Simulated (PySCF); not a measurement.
## Computed and published core binding energies of `N#[N+][O-]`

What was measured (core binding energies): N 1s of N1 408.71 eV [2]; N 1s of N1 408.71 eV [3]; N 1s of N2 (atom 2) 412.59 eV [2]; N 1s of N2 412.59 eV [3]; O 1s of O3 541.42 eV [2]; O 1s of O3 541.42 eV [3]. Sources and the comparison follow the method.

Species: N2O.
Structure used (PBE0-D3(BJ)/def2-SVP), in Å, numbered top down from 1:
```xyz
3
N2O angstrom
N     -1.1240   -0.1565    0.0132
N     -0.0208    0.0679   -0.0064
O      1.1284    0.3018   -0.0267
```

Theory: delta-SCF UKS SCAN, pcX-2 on the ionised atom, pcseg-1 elsewhere, spin-free X2C in PySCF 2.14.0. Each binding energy is the total energy of the core-ionised species, with the hole localised on one atom, minus that of the ground state; both are solved self-consistently, so orbital relaxation is included.

```tsv
atom	environment	level	this calculation (eV)	reference (eV)	difference (eV)	source
N1	nitrogen bonded to N	N 1s	408.57	408.70	-0.13	[1]
N1	nitrogen bonded to N	N 1s	408.57	408.71	-0.14	[2]
N1	nitrogen bonded to N	N 1s	408.57	408.71	-0.14	[3]
N1	nitrogen bonded to N	N 1s	408.57	408.92	-0.35	[4]
N1	nitrogen bonded to N	N 1s	408.57	410.39	-1.82	[5]
N2	nitrogen bonded to N and O	N 1s	412.64	412.59	+0.05	[2]
N2	nitrogen bonded to N and O	N 1s	412.64	412.59	+0.05	[3]
N2	nitrogen bonded to N and O	N 1s	412.64	412.60	+0.04	[1]
N2	nitrogen bonded to N and O	N 1s	412.64	412.81	-0.17	[4]
N2	nitrogen bonded to N and O	N 1s	412.64	414.22	-1.58	[5]
O3	oxygen bonded to N	O 1s	541.65	541.42	+0.23	[2]
O3	oxygen bonded to N	O 1s	541.65	541.42	+0.23	[3]
O3	oxygen bonded to N	O 1s	541.65	541.44	+0.21	[1]
O3	oxygen bonded to N	O 1s	541.65	541.65	0.00	[4]
O3	oxygen bonded to N	O 1s	541.65	543.36	-1.71	[5]
```

[1] computed, CVS-FCI/ACVTZ, gas; Reference energies for non-relativistic core ionization potentials, arXiv:2604.05920 Note: vertical, non-relativistic; basis ACVTZ (aug-cc-pCVXZ family as the paper defines it).
[2] measured, gas; Reference energies for non-relativistic core ionization potentials, arXiv:2604.05920
[3] measured, gas; Zheng, Zhang, Jin, Southworth, Cheng, Phys. Chem. Chem. Phys. 2022, 24, 13587
[4] computed, CVS-ΔCCSD(T)+ΔCVS, SFX2C-1e, CBS(cc-pCVXZ, X=T,Q,5), gas; Zheng, Zhang, Jin, Southworth, Cheng, Phys. Chem. Chem. Phys. 2022, 24, 13587
[5] computed, CVS-FCI/ACVDZ, gas; Reference energies for non-relativistic core ionization potentials, arXiv:2604.05920 Note: vertical, non-relativistic; basis ACVDZ (aug-cc-pCVXZ family as the paper defines it).

**Question.** How well does this level of theory reproduce the measurements here?

**Answer.** Over the 3 different measured values (3 distinct lines) the mean signed difference is +0.05 eV, the mean unsigned one 0.14 eV and the largest 0.23 eV; the computed references in the table aren't counted. The calculation is vertical and has no vibrational structure, and measured positions depend on the energy calibration.

The listed N 1s values span 4.07 eV, from N1 (bonded to N (triple bond)) to N2 (bonded to O and N (triple bond)).

The unrestricted hole states depart most from a pure doublet (⟨S²⟩ = 0.75; over 0.85 named) for N 1s of N2 (0.86), which makes this value less certain. Geometry: PBE0-D3(BJ)/def2-SVP; no solvent, vibrations or thermal averaging.

The PySCF run behind this (3 atoms in its input) needed 3 s on one thread of Arm Neoverse V1, with a peak memory of 0.31 GiB. The host was shared, so the time is rough.
